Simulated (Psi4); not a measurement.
# revPBE/6-311+G(d,p) run of C2H4F2 (1,1-difluoroethane)

Aim: the energy change on altering one bond length of C2H4F2 (1,1-difluoroethane) at revPBE/6-311+G**, from 2 runs. 

Program for the calculation: Psi4 1.11.

**The experiment to reproduce.**

From NIST CCCBDB, for the gas: dipole moment 2.27 D.

How close the calculation comes is told below.

**1. The structure to begin with**

C2H4F2: 8 atoms, total charge 0, spin state singlet. As SMILES, `CC(F)F`. The coordinates come from a PBE0-D4/def2-TZVP relaxation.

Bond lengths: C1–C2 1.497 Å, C2–F3 1.361 Å, C2–F4 1.361 Å, C1–H5 1.091 Å, C1–H6 1.091 Å, C1–H7 1.090 Å, C2–H8 1.095 Å. Some angles: C1–C2–F3 110.3°, C1–C2–F4 110.3°, F3–C2–F4 107.0°, C1–C2–H8 114.0°, F3–C2–H8 107.5°, F4–C2–H8 107.5°, C2–C1–H5 109.4°, C2–C1–H6 109.9°, C2–C1–H7 109.9°, H5–C1–H6 109.3°.

**2. Energy and forces at revPBE/6-311+G(d,p)**

Input file c2h4f2.py:

```python
import psi4

psi4.set_memory('1600 MB')
psi4.set_num_threads(1)
psi4.core.set_output_file('c2h4f2.out', False)

mol = psi4.geometry("""
0 1
C
C 1 1.497153
F 2 1.360582 1 110.30092
F 2 1.36068 3 107.00015 1 119.98769
H 1 1.090884 2 109.42449 3 58.94409
H 1 1.090536 5 109.31004 2 120.3418
H 1 1.090462 6 109.05813 5 -119.46849
H 2 1.095098 3 107.46292 4 115.15348
symmetry c1
""")

psi4.set_options({
    'reference': 'rks',
    'puream': True,
    'e_convergence': 1e-09,
    'd_convergence': 1e-08,
    'scf_type': 'pk',
    'dft_radial_points': 99,
    'dft_spherical_points': 590,
})

result, w = psi4.gradient('revpbe/6-311+G**', return_wfn=True)
psi4.oeprop(w, 'WIBERG_LOWDIN_INDICES', 'MAYER_INDICES', 'MULLIKEN_CHARGES', title='REVPBE')
print('gradient / Eh bohr^-1')
print(result.np.round(6))
print(f'energy = {w.energy():.10f} Eh')
```

Run with:

```console
python c2h4f2.py
```

c2h4f2.out:

```text
[...]
  Running in c1 symmetry.
[...]
  Nuclear repulsion =  132.710588989143417
[...]
  Multiplicity = 1
[...]
  Nalpha       = 17
  Nbeta        = 17
[...]
    Number of basis functions: 112
[...]
   @RKS iter   1:  -277.97471754904518   -1.05736e-01   7.50754e-03 ADIIS/DIIS
[...]
   @RKS iter  12:  -278.30516364887842   -4.37694e-12   5.32773e-09 DIIS
[...]
    Orbital Energies [Eh]
    ---------------------
    Doubly Occupied:
       1A    -24.271312     2A    -24.271277     3A    -10.048302
       4A     -9.903786     5A     -1.158001     6A     -1.099653
       7A     -0.711083     8A     -0.591071     9A     -0.499358
      10A     -0.494234    11A     -0.451169    12A     -0.386468
      13A     -0.373451    14A     -0.353782    15A     -0.350451
      16A     -0.334002    17A     -0.291832
[...]
  @RKS Final Energy:  -278.30516364887842
   => Energetics <=
    Nuclear Repulsion Energy =            132.7105889891434174
    One-Electron Energy =                -646.9501015153155095
    Two-Electron Energy =                 269.1456759260032072
    DFT Exchange-Correlation Energy =     -33.2113270487094780
    Empirical Dispersion Energy =           0.0000000000000000
    VV10 Nonlocal Energy =                  0.0000000000000000
    Total Energy =                       -278.3051636488784197
[...]
 Multipole Moments:
 ------------------------------------------------------------------------------------
     Multipole            Electronic (a.u.)      Nuclear  (a.u.)        Total (a.u.)
 ------------------------------------------------------------------------------------
 L = 1.  Multiply by 2.5417464519 to convert [e a0] to [Debye]
 Dipole X            :         -1.9084739            2.4446374            0.5361635
 Dipole Y            :         -1.1470557            1.4691271            0.3220714
 Dipole Z            :          4.9435636           -5.5703105           -0.6267469
 Magnitude           :                                                    0.8854451
[...]
  -Total Gradient:
     Atom            X                  Y                   Z
    ------   -----------------  -----------------  -----------------
       1       -0.000647941723    -0.000326628111     0.005259771508
       2       -0.012193451684    -0.007387070554     0.007461153700
       3       -0.001247702156     0.023043848048    -0.009056107188
       4        0.019733126627    -0.011887187713    -0.009044281805
       5        0.004600963330     0.002758863896     0.002694902728
       6       -0.004853960182     0.002550585309     0.002712122984
       7       -0.000014913888    -0.005522271159     0.002726116450
       8       -0.005353713593    -0.003216677162    -0.002760526858
[...]
  Mulliken Charges: (a.u.)
   Center  Symbol    Alpha    Beta     Spin     Total
       1     C     3.21904  3.21904  0.00000 -0.43807
       2     C     3.01007  3.01007  0.00000 -0.02014
       3     F     4.55771  4.55771  0.00000 -0.11541
       4     F     4.55775  4.55775  0.00000 -0.11550
       5     H     0.40918  0.40918  0.00000  0.18163
       6     H     0.41339  0.41339  0.00000  0.17322
       7     H     0.41338  0.41338  0.00000  0.17325
       8     H     0.41949  0.41949  0.00000  0.16103
   Total alpha = 17.00000, Total beta = 17.00000, Total charge =  0.00000
[...]
```

On the terminal:

```text
gradient / Eh bohr^-1
[[-6.4800e-04 -3.2700e-04  5.2600e-03]
 [-1.2193e-02 -7.3870e-03  7.4610e-03]
 [-1.2480e-03  2.3044e-02 -9.0560e-03]
 [ 1.9733e-02 -1.1887e-02 -9.0440e-03]
 [ 4.6010e-03  2.7590e-03  2.6950e-03]
 [-4.8540e-03  2.5510e-03  2.7120e-03]
 [-1.5000e-05 -5.5220e-03  2.7260e-03]
 [-5.3540e-03 -3.2170e-03 -2.7610e-03]]
energy = -278.3051636489 Eh
```

It took 32 s on 1 thread of Intel Xeon Platinum 8488C (Sapphire Rapids), shared host; peak memory 0.64 GiB.

**3. The distorted shape**

Input file input.inp:

```
memory 1600 mb

molecule {
  C      0.480309     0.986682    -0.145536
  C      0.425009    -0.509118    -0.177036
  F      1.402509    -1.034318     0.610264
  F      0.645209    -0.963018    -1.440736
  H      1.458409     1.320982    -0.494236
  H      0.319809     1.341882     0.872964
  H     -0.293991     1.399682    -0.792836
  H     -1.006100    -1.136400     0.329500
  units angstrom
  symmetry c1
  no_reorient
  no_com
}

set {
  basis                6-311+G**
  reference            rks
  puream               true
  e_convergence        1e-09
  d_convergence        1e-08
  scf_type             pk
  dft_radial_points    99
  dft_spherical_points 590
}

energy_value, wavefunction = gradient("revpbe", return_wfn=True)
oeprop(wavefunction, "MULLIKEN_CHARGES", "LOWDIN_CHARGES", "DIPOLE")
```

Run with:

```console
psi4 -n 1 input.inp input.out
```

input.out:

```text
[...]
  Running in c1 symmetry.
[...]
  Nuclear repulsion =  130.551355021501649
[...]
  Multiplicity = 1
[...]
  Nalpha       = 17
  Nbeta        = 17
[...]
    Number of basis functions: 112
[...]
   @RKS iter   1:  -277.87948394521180   -1.33837e-01   7.73639e-03 ADIIS/DIIS
[...]
   @RKS iter  13:  -278.24088596156219   -1.13687e-13   2.88775e-09 DIIS
[...]
    Orbital Energies [Eh]
    ---------------------
    Doubly Occupied:
       1A    -24.288278     2A    -24.288241     3A    -10.087261
       4A     -9.913459     5A     -1.170513     6A     -1.113006
       7A     -0.713600     8A     -0.585483     9A     -0.506286
      10A     -0.468564    11A     -0.460724    12A     -0.394389
      13A     -0.381604    14A     -0.365086    15A     -0.348657
      16A     -0.345220    17A     -0.269170
[...]
  @RKS Final Energy:  -278.24088596156219
   => Energetics <=
    Nuclear Repulsion Energy =            130.5513550215016494
    One-Electron Energy =                -642.3823577756645591
    Two-Electron Energy =                 266.6555785368540228
    DFT Exchange-Correlation Energy =     -33.0654617442532697
    Empirical Dispersion Energy =           0.0000000000000000
    VV10 Nonlocal Energy =                  0.0000000000000000
    Total Energy =                       -278.2408859615621850
[...]
  -Total Gradient:
     Atom            X                  Y                   Z
    ------   -----------------  -----------------  -----------------
       1        0.010445806219    -0.002050965566    -0.003983940400
       2        0.054712411001     0.023965493585    -0.019314677425
       3       -0.000416917501     0.007422123439    -0.007239966180
       4        0.004548496009     0.006945503071     0.006173755066
       5       -0.006411876436    -0.000984149793     0.002338096325
       6        0.000892248258    -0.002257228413    -0.004864702816
       7        0.003811550928    -0.002543649055     0.003002931673
       8       -0.067609933098    -0.030498764643     0.023898867585
[...]
 Multipole Moments:
 ------------------------------------------------------------------------------------
     Multipole            Electronic (a.u.)      Nuclear  (a.u.)        Total (a.u.)
 ------------------------------------------------------------------------------------
 L = 1.  Multiply by 2.5417464519 to convert [e a0] to [Debye]
 Dipole X            :        -46.2606317           45.9949834           -0.2656484
 Dipole Y            :         23.7839621          -23.0253566            0.7586055
 Dipole Z            :         18.0662580          -17.9416041            0.1246539
 Magnitude           :                                                    0.8133818
[...]
  Mulliken Charges: (a.u.)
   Center  Symbol    Alpha    Beta     Spin     Total
       1     C     3.21697  3.21697  0.00000 -0.43393
       2     C     3.04494  3.04494  0.00000 -0.08988
       3     F     4.52494  4.52494  0.00000 -0.04987
       4     F     4.52498  4.52498  0.00000 -0.04997
       5     H     0.40933  0.40933  0.00000  0.18135
       6     H     0.40840  0.40840  0.00000  0.18321
       7     H     0.40839  0.40839  0.00000  0.18321
       8     H     0.46206  0.46206  0.00000  0.07588
   Total alpha = 17.00000, Total beta = 17.00000, Total charge = -0.00000
[...]
```

It took 33 s on 1 thread of Intel Xeon Platinum 8488C (Sapphire Rapids), shared host; peak memory 0.64 GiB.

**4. What came out**

Level: revPBE/6-311+G**.

| quantity | value |
| --- | --- |
| first shape: total energy | -278.30516 Eh |
| first shape: dipole moment | 2.25 D |
| first shape: HOMO energy | -7.94 eV |
| first shape: LUMO energy | -0.24 eV |
| first shape: HOMO–LUMO gap | 7.70 eV |
| first shape: largest force on an atom | 1.275 eV/Å |
| distorted shape: total energy | -278.24089 Eh |
| distorted shape: dipole moment | 2.07 D |
| distorted shape: HOMO energy | -7.32 eV |
| distorted shape: LUMO energy | -1.69 eV |
| distorted shape: HOMO–LUMO gap | 5.64 eV |
| distorted shape: largest force on an atom | 4.007 eV/Å |
| energy change with the C2–H8 bond stretched from 1.095 to 1.643 Å | 1.749 eV |

What this shows: With the C2–H8 bond stretched from 1.095 to 1.643 Å the energy rises by 1.75 eV (169 kJ/mol). The first shape isn't relaxed at this level, so the change isn't measured from a minimum. The largest force (first shape) is 1.27 eV/Å: the shape isn't a stationary point for this species at this level. Experiment gives 2.27 D for the dipole moment (NIST CCCBDB), so the computed value is 0.02 D (0.9 %) too low. Mulliken charges (distorted shape) run from -0.43 on C1 to +0.18 on H6; in a basis this large or diffuse they mean little.
